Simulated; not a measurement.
ScCo2 (cubic Laves (MgCu2 type), space group No. 227), the unnamed program at the PBE level (PAW), all energies at zero smearing, with the estimated change up to a 700 eV cutoff added, with one set of potentials and settings (totals compare only within such a set). Cell of 6 atoms (2 Sc, 4 Co): -24778.373 eV.

| element | reference phase | E (eV/atom) |
|---|---|---|
| Sc | P6_3/mmc, 2 atoms in the cell | -2135.8097 |
| Co | P6_3/mmc, 2 atoms in the cell, spin-polarised | -5126.1559 |

Formation energy per atom, worked out: (-24778.373 − 2×(-2135.8097) − 4×(-5126.1559))/6 = -0.355 eV/atom (-34 kJ per mol of atoms), at 0 K, without zero-point energy or fitted corrections.

Measured, for comparison: ΔH_f (eV/atom) -0.34 [room temperature; 298 K; as given in Amanda Wang, Ryan Kingsbury, Matthew McDermott et al., Scientific Reports (2021), doi:10.1038/s41598-021-94550-5] against -0.36. The calculation is for a static lattice.

Space group Fd-3m (cubic Laves (MgCu2 type)). The first step of the workflow began from a Materials Project structure, measured or hypothetical; the Crystallography Open Database files this formula in space group No. 227, but the cells were not matched. Whether it is the stable phase at ambient conditions was not checked. The cell was relaxed with PBE under the symmetry of its start, as lowered by the spin order; whether a distortion lowers the energy is not shown. Spin order of the final state: ferrimagnetic, chosen from 4 collinear starts compared on coarse meshes (ties went to the first, and starts can fall back to one state), not a proven ground state. The references are the lowest solids computed at this level, not always the standard phases.

Potentials: the later of the program's two PAW sets.
